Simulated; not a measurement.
# BSiN (singlet): B2PLYP, RKS PBE0, RPA-PBE over vertical spin and charge gaps and displaced geometries, cc-pVDZ

Aim: run BSiN (singlet) with these functionals over vertical spin and charge gaps and displaced geometries, and hold them against the top wave-function level at the same points.

The runs use an electronic-structure code, Gaussian basis; cc-pVDZ, all electrons in the functionals, frozen cores in the correlation of double hybrids and RPA.

The runs, in order: B2PLYP, RKS PBE0, RPA-PBE, at charge 0, singlet; charge 0, triplet; charge 1, doublet; displaced geometry v1; displaced geometry v2 (not every functional at every point).

13 further runs of the same task are left out: 1 for a known fault of the program, 4 that didn't finish, 8 set aside as unsound or not needed.

## 1. The system

The geometry is a PBE0/def2-TZVP stationary point (not a proven minimum).

3 atoms, charge 0, spin multiplicity 1.

Atoms are counted from 1 here; the program's logs count them from 0.

Bond lengths: B1–Si2 2.078 Å, B1–N3 1.314 Å, Si2–N3 1.664 Å. Angles: Si2–B1–N3 53.1°, B1–Si2–N3 39.2°, B1–N3–Si2 87.7°.

As a file:

```xyz
3

B     0.0000    0.6230    1.1876
Si    0.0000    0.0605   -0.8128
N     0.0000   -0.6023    0.7131
```

No dispersion term is added.

The geometry shown and the zero of energy belong to the point charge 0, singlet. The yardstick, UCCSD(T), and other wave-function levels (R restricted, U unrestricted, valence and pair active spaces) come from earlier runs.

## 2. B2PLYP, charge 0, singlet

The input, in.yaml:

```yaml
crystal:
  periodic: [false, false, false]
  atoms:
    - {symbol: B, position_ang: [0.000000, 0.623020, 1.187620]}
    - {symbol: Si, position_ang: [0.000000, 0.060547, -0.812768]}
    - {symbol: N, position_ang: [0.000000, -0.602279, 0.713061]}
basis:
  gaussian: {orbitals: cc-pVDZ}
magnetization: {spin_polarized: true, initial_magnetization: 0}
hamiltonian: {xc: {name: B2PLYP}}
correlation: {electrons: outside_noble_gas}
```

The run is started by

```bash
dft run in.yaml --threads 1 --pin off --events-out ev --progress --plain --max-ram 2393MiB
```

The log of the run:

```text
Functional definition: B2PLYP
  name "B2PLYP"
  cite "Grimme, J. Chem. Phys. 124, 034108 (2006) doi:10.1063/1.2148954"
  cite "Becke, Phys. Rev. A 38, 3098 (1988) doi:10.1103/PhysRevA.38.3098"
  cite "Lee, Yang & Parr, Phys. Rev. B 37, 785 (1988) doi:10.1103/PhysRevB.37.785"
  parameter a = 0.53
  parameter c = 0.27
  exchange = (1 - a)*b88_x + a*exact_x
  correlation = (1 - c)*lyp_c + c*(mp2_os + mp2_ss)
454 factors; integrals over basis functions are off by at most 8.1e-4 eV
mean field evaluation 1: about -10026.3841 eV, gradient 3.7e1 eV
mean field evaluation 2: about -10026.5858 eV, gradient 3.7e1 eV
mean field evaluation 4: about -10032.6086 eV, gradient 4.8e0 eV
mean field evaluation 8: about -10032.7667 eV, gradient 1.3e-1 eV
mean field evaluation 16: about -10032.7674 eV, gradient 3.2e-5 eV
mean field evaluation 32: about -10032.7683 eV, gradient 2.4e-6 eV
mean field -10032.76825217 eV, -368.6974328128 hartree, gradient 3.0e-6 eV, S^2 0.047041; 3 other end points of the search recorded, 0 dependent functions left out
7 core orbitals not correlated: weight in the atoms' cores, before any rotation towards them, 1.000 or more for the frozen orbitals, at most 0.000 for the correlated occupied ones
reference -10032.76836678 eV, -368.6974370244 hartree; 6, 6 occupied and 33, 33 virtual orbitals, 454 factors
second order -10.61601253 eV of doubles, -0.00000000 eV of singles
Total energy: -10035.63469016 eV, -368.8027724658 hartree
```

Run time: 4.1 s. Hardware: 1 thread of Arm Neoverse V2, shared host.

From the report: ⟨S²⟩ of the determinant 0.047 (pure singlet: 0.00).

## 3. B2PLYP, charge 0, triplet

in.yaml: that of step 2 with these lines changed.

```diff
@@ -8,3 +8,3 @@
   gaussian: {orbitals: cc-pVDZ}
-magnetization: {spin_polarized: true, initial_magnetization: 0}
+magnetization: {spin_polarized: true, initial_magnetization: 2}
 hamiltonian: {xc: {name: B2PLYP}}
```

Launched as before.

The log of the run (excerpt; [...] marks lines left out):

```text
Functional definition: B2PLYP
  name "B2PLYP"
  cite "Grimme, J. Chem. Phys. 124, 034108 (2006) doi:10.1063/1.2148954"
  cite "Becke, Phys. Rev. A 38, 3098 (1988) doi:10.1103/PhysRevA.38.3098"
  cite "Lee, Yang & Parr, Phys. Rev. B 37, 785 (1988) doi:10.1103/PhysRevB.37.785"
[...]
454 factors; integrals over basis functions are off by at most 8.1e-4 eV
[...]
mean field -10031.74739414 eV, -368.6599169720 hartree, gradient 5.6e-6 eV, S^2 2.010136; 2 other end points of the search recorded, 0 dependent functions left out
7 core orbitals not correlated: weight in the atoms' cores, before any rotation towards them, 1.000 or more for the frozen orbitals, at most 0.000 for the correlated occupied ones
reference -10031.74751343 eV, -368.6599213559 hartree; 7, 5 occupied and 32, 34 virtual orbitals, 454 factors
second order -9.98685771 eV of doubles, -0.00000000 eV of singles
Total energy: -10034.44396501 eV, -368.7590141238 hartree
```

It took 2 s on 1 thread of Arm Neoverse V2, shared host.

From the report: ⟨S²⟩ of the determinant 2.010 (pure triplet: 2.00).

From charge 0, singlet: +1.191 eV.

## 4. B2PLYP, charge 1, doublet

in.yaml: that of step 3 with these lines changed.

```diff
@@ -8,3 +8,4 @@
   gaussian: {orbitals: cc-pVDZ}
-magnetization: {spin_polarized: true, initial_magnetization: 2}
+total_charge: 1
+magnetization: {spin_polarized: true, initial_magnetization: 1}
 hamiltonian: {xc: {name: B2PLYP}}
```

Same command.

The log of the run (excerpt; [...] marks lines left out):

```text
Functional definition: B2PLYP
  name "B2PLYP"
  cite "Grimme, J. Chem. Phys. 124, 034108 (2006) doi:10.1063/1.2148954"
  cite "Becke, Phys. Rev. A 38, 3098 (1988) doi:10.1103/PhysRevA.38.3098"
  cite "Lee, Yang & Parr, Phys. Rev. B 37, 785 (1988) doi:10.1103/PhysRevB.37.785"
[...]
454 factors; integrals over basis functions are off by at most 8.1e-4 eV
[...]
mean field -10024.56195294 eV, -368.3958568783 hartree, gradient 5.6e-6 eV, S^2 0.767613; 3 other end points of the search recorded, 0 dependent functions left out
7 core orbitals not correlated: weight in the atoms' cores, before any rotation towards them, 1.000 or more for the frozen orbitals, at most 0.000 for the correlated occupied ones
reference -10024.56206973 eV, -368.3958611704 hartree; 6, 5 occupied and 33, 34 virtual orbitals, 454 factors
second order -9.81005373 eV of doubles, -0.00000000 eV of singles
Total energy: -10027.21078424 eV, -368.4931996332 hartree
```

Run time: 3.1 s. Hardware: 1 thread of Arm Neoverse V2, shared host.

From the report: ⟨S²⟩ of the determinant 0.768 (pure doublet: 0.75).

From charge 0, singlet: +8.424 eV.

## 5. B2PLYP, displaced geometry v1

The input, in.yaml:

```yaml
crystal:
  periodic: [false, false, false]
  atoms:
    - {symbol: B, position_ang: [-0.012036, 0.620160, 1.207776]}
    - {symbol: Si, position_ang: [-0.012869, 0.041545, -0.803765]}
    - {symbol: N, position_ang: [0.035095, -0.561971, 0.679451]}
basis:
  gaussian: {orbitals: cc-pVDZ}
magnetization: {spin_polarized: true, initial_magnetization: 0}
hamiltonian: {xc: {name: B2PLYP}}
correlation: {electrons: outside_noble_gas}
```

Launched as before.

The log of the run (excerpt; [...] marks lines left out):

```text
Functional definition: B2PLYP
  name "B2PLYP"
  cite "Grimme, J. Chem. Phys. 124, 034108 (2006) doi:10.1063/1.2148954"
  cite "Becke, Phys. Rev. A 38, 3098 (1988) doi:10.1103/PhysRevA.38.3098"
  cite "Lee, Yang & Parr, Phys. Rev. B 37, 785 (1988) doi:10.1103/PhysRevB.37.785"
[...]
454 factors; integrals over basis functions are off by at most 7.9e-4 eV
[...]
mean field -10032.70621487 eV, -368.6951529838 hartree, gradient 4.4e-6 eV, S^2 0.000000; 2 other end points of the search recorded, 0 dependent functions left out
7 core orbitals not correlated: weight in the atoms' cores, before any rotation towards them, 1.000 or more for the frozen orbitals, at most 0.000 for the correlated occupied ones
reference -10032.70632908 eV, -368.6951571812 hartree; 6, 6 occupied and 33, 33 virtual orbitals, 454 factors
second order -10.42888794 eV of doubles, -0.00000000 eV of singles
Total energy: -10035.52212883 eV, -368.7986359131 hartree
```

Run time: 2.6 s. Hardware: 1 thread of Arm Neoverse V2, shared host.

From the report: ⟨S²⟩ of the determinant 0.000 (pure singlet: 0.00).

From charge 0, singlet: +0.113 eV.

## 6. B2PLYP, displaced geometry v2

The input, in.yaml:

```yaml
crystal:
  periodic: [false, false, false]
  atoms:
    - {symbol: B, position_ang: [0.110895, 0.624942, 1.180561]}
    - {symbol: Si, position_ang: [-0.053979, 0.070842, -0.808233]}
    - {symbol: N, position_ang: [0.022642, -0.624407, 0.709416]}
basis:
  gaussian: {orbitals: cc-pVDZ}
magnetization: {spin_polarized: true, initial_magnetization: 0}
hamiltonian: {xc: {name: B2PLYP}}
correlation: {electrons: outside_noble_gas}
```

Same command.

The log of the run (excerpt; [...] marks lines left out):

```text
Functional definition: B2PLYP
  name "B2PLYP"
  cite "Grimme, J. Chem. Phys. 124, 034108 (2006) doi:10.1063/1.2148954"
  cite "Becke, Phys. Rev. A 38, 3098 (1988) doi:10.1103/PhysRevA.38.3098"
  cite "Lee, Yang & Parr, Phys. Rev. B 37, 785 (1988) doi:10.1103/PhysRevB.37.785"
[...]
454 factors; integrals over basis functions are off by at most 8.3e-4 eV
[...]
mean field -10032.74872791 eV, -368.6967153093 hartree, gradient 2.6e-6 eV, S^2 0.088821; 3 other end points of the search recorded, 0 dependent functions left out
7 core orbitals not correlated: weight in the atoms' cores, before any rotation towards them, 1.000 or more for the frozen orbitals, at most 0.000 for the correlated occupied ones
reference -10032.74884265 eV, -368.6967195258 hartree; 6, 6 occupied and 33, 33 virtual orbitals, 454 factors
second order -10.66438427 eV of doubles, -0.00000000 eV of singles
Total energy: -10035.62822640 eV, -368.8025349270 hartree
```

Run time: 3.9 s. Hardware: 1 thread of Arm Neoverse V2, shared host.

From the report: ⟨S²⟩ of the determinant 0.089 (pure singlet: 0.00).

From charge 0, singlet: +0.006 eV.

## 7. RKS PBE0, charge 0, singlet

The input, in.yaml:

```yaml
crystal:
  periodic: [false, false, false]
  atoms:
    - {symbol: B, position_ang: [0.000000, 0.623020, 1.187620]}
    - {symbol: Si, position_ang: [0.000000, 0.060547, -0.812768]}
    - {symbol: N, position_ang: [0.000000, -0.602279, 0.713061]}
basis:
  gaussian: {orbitals: cc-pVDZ}
hamiltonian: {xc: {name: PBE0}}
```

Same command.

The log of the run:

```text
Functional definition: PBE0
  name "PBE0"
  cite "Adamo & Barone, J. Chem. Phys. 110, 6158 (1999) doi:10.1063/1.478522"
  cite "Perdew, Burke & Ernzerhof, Phys. Rev. Lett. 77, 3865 (1996) doi:10.1103/PhysRevLett.77.3865"
  parent pbe
  parameter a = 0.25
  parameter kappa = 0.804
  parameter beta = 0.06672455060314922
  exchange = (1 - a)*pbe_x(kappa = kappa, mu = beta*pi^2/3) + a*exact_x
  correlation = pbe_c(beta = beta)
454 factors; integrals over basis functions are off by at most 8.1e-4 eV
mean field evaluation 1: about -10027.3406 eV, gradient 5.8e1 eV
mean field evaluation 2: about -9972.4753 eV, gradient 1.4e2 eV
mean field evaluation 4: about -10034.8861 eV, gradient 4.6e0 eV
mean field evaluation 8: about -10034.9647 eV, gradient 7.8e-2 eV
mean field evaluation 16: about -10034.9647 eV, gradient 3.9e-5 eV
mean field -10034.96474308 eV, -368.7781523647 hartree, gradient 3.9e-5 eV, S^2 0.000000; 0 other end points of the search recorded, 0 dependent functions left out
reference -10034.96476218 eV, -368.7781530667 hartree; 13, 13 occupied and 33, 33 virtual orbitals, 454 factors
Total energy: -10034.96476218 eV, -368.7781530667 hartree
```

It took 0.6 s on 1 thread of Arm Neoverse V2, shared host.

(Continued in part 2 of 2.)
